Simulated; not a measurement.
**SiH5 (doublet): trial inputs and their diagnosis at distance Si1–H5 along a hydrogen transfer = 1.736 Å**

2 inputs are run for SiH5 (doublet) as typed; the log has to tell whether the result can be used and what must change.

Computed with an electronic-structure code, Gaussian basis. Level: the settings change from run to run.

### Step 1. What is computed

The geometry derives from fragments relaxed apart (PBE0/def2-TZVP) and kept rigid, so it is no stationary point. A hydrogen atom is moved between rigid fragments.

6 atoms, charge 0, spin multiplicity 2.

Atoms are counted from 1 here; the program's logs count them from 0.

Bond lengths: Si1–H2 1.485 Å, Si1–H3 1.485 Å, Si1–H4 1.485 Å. Angles: H2–Si1–H3 109.5°, H2–Si1–H4 109.5°, H3–Si1–H4 109.5°.

### Step 2. Input 1

Input file in.yaml:

```yaml
crystal:
  periodic: [false, false, false]
  atoms:
    - {symbol: Si, position_ang: [-0.093365, 0.000000, 0.000000]}
    - {symbol: H, position_ang: [-0.588237, 1.399708, 0.000000]}
    - {symbol: H, position_ang: [-0.588237, -0.699854, 1.212183]}
    - {symbol: H, position_ang: [-0.588237, -0.699854, -1.212183]}
    - {symbol: H, position_ang: [1.642635, 0.000000, 0.000000]}
    - {symbol: H, position_ang: [2.723635, 0.000000, 0.000000]}
basis:
  gaussian: {orbitals: STO-3G, fitting: {mean_field: def2-universal-jkfit}}
magnetization: {spin_polarized: false, initial_magnetization: 1}
correlation: {method: mp2, frozen_orbitals: {Si: 0}}
```

Started as:

```console
> dft run in.yaml --threads 1 --pin off --events-out ev --progress --plain --max-ram 2393MiB
```

Standard output:

```text
Functional definition: HF
  name "HF"
  cite "Fock, Z. Phys. 61, 126 (1930) doi:10.1007/BF01340294"
  parent pbe
  exchange = exact_x
  correlation = 0
Error: "frozen_orbitals" has no count for H
```

Run time: 0.06 s. Hardware: 1 thread of Arm Neoverse N1, shared host.

Diagnosis: The run was refused. The frozen-orbital counts are incomplete or too large. Fix: leave frozen_orbitals out, or give each element a count that its core has.

### Step 3. Input 2

Input file in.yaml:

```yaml
crystal:
  periodic: [false, false, false]
  atoms:
    - {symbol: Si, position_ang: [-0.093365, 0.000000, 0.000000]}
    - {symbol: H, position_ang: [-0.588237, 1.399708, 0.000000]}
    - {symbol: H, position_ang: [-0.588237, -0.699854, 1.212183]}
    - {symbol: H, position_ang: [-0.588237, -0.699854, -1.212183]}
    - {symbol: H, position_ang: [1.642635, 0.000000, 0.000000]}
    - {symbol: H, position_ang: [2.723635, 0.000000, 0.000000]}
basis:
  gaussian: {orbitals: cc-pVDZ}
magnetization: {spin_polarized: false, initial_magnetization: 1}
correlation: {method: sc_nevpt2, electrons: valence, active_space: {window: {electrons: 1, orbitals: 10}, states: [{multiplicity: 2, weights: [1, 1, 0.5, 1]}], root: 2}}
scf: {lower_state_search: full}
output: {forces: true}
```

The command is unchanged.

Standard output:

```text
Functional definition: HF
  name "HF"
  cite "Fock, Z. Phys. 61, 126 (1930) doi:10.1007/BF01340294"
  parent pbe
  exchange = exact_x
  correlation = 0
792 factors; integrals over basis functions are off by at most 1.8e-7 eV
mean field evaluation 1: about -7937.0639 eV, gradient 9.3e0 eV
mean field evaluation 2: about -7937.0809 eV, gradient 9.4e0 eV
mean field evaluation 4: about -7937.7813 eV, gradient 8.3e-1 eV
mean field evaluation 8: about -7937.8074 eV, gradient 3.0e-1 eV
mean field evaluation 16: about -7893.7518 eV, gradient 3.3e1 eV
mean field evaluation 32: about -7935.2908 eV, gradient 1.3e1 eV
mean field -7937.81319042 eV, -291.7092543049 hartree, gradient 1.0e-6 eV, S^2 0.750000; 3 other end points of the search recorded, 0 dependent functions left out
reference -7937.81319042 eV, -291.7092543049 hartree; 10, 9 occupied and 33, 34 virtual orbitals, 792 factors
state -7937.49077846 eV, -291.6974058838 hartree
state -7931.52678434 eV, -291.4782331425 hartree
state -7931.50936944 eV, -291.4775931567 hartree
state -7930.96021477 eV, -291.4574120949 hartree
state -7937.49077846 eV, -291.6974058838 hartree; corrected -7941.30204802 eV, -291.8374674568 hartree
state -7931.52678434 eV, -291.4782331425 hartree; corrected -7935.19259460 eV, -291.6129491847 hartree
state -7931.50936944 eV, -291.4775931567 hartree; corrected -7935.18997393 eV, -291.6128528770 hartree
state -7930.96021477 eV, -291.4574120949 hartree; corrected -7934.81920065 eV, -291.5992272101 hartree
WARN: 6 active orbitals are nearly empty or full. The corrections depend on them more than the energy does, and are more stable in an active space without them
the calculation of the forces begins
Error: an active orbital is full or empty, and SC-NEVPT2 has no forces then: leave it out of the active space
```

Run time: 5.5 s. Hardware: 1 thread of Arm Neoverse N1, shared host.

**Diagnosis.** The run stopped with an error. It says: «an active orbital is full or empty, and SC-NEVPT2 has no forces then: leave it out of the active space». Cure: drop the forces, or choose an active space whose orbitals are all partly filled.

### Step 4. How the runs ended

```tsv
input	level	ended	cause	time
1	MP2 on ROHF/STO-3G	refused	the frozen-orbital counts are incomplete or too large	0.06 s
2	NEVPT2(1,10)/cc-pVDZ	stopped by an error	an active orbital is full or empty, and SC-NEVPT2 has no forces then: leave it out of the active space	5.5 s
```

1 refused, 1 stopped by an error.
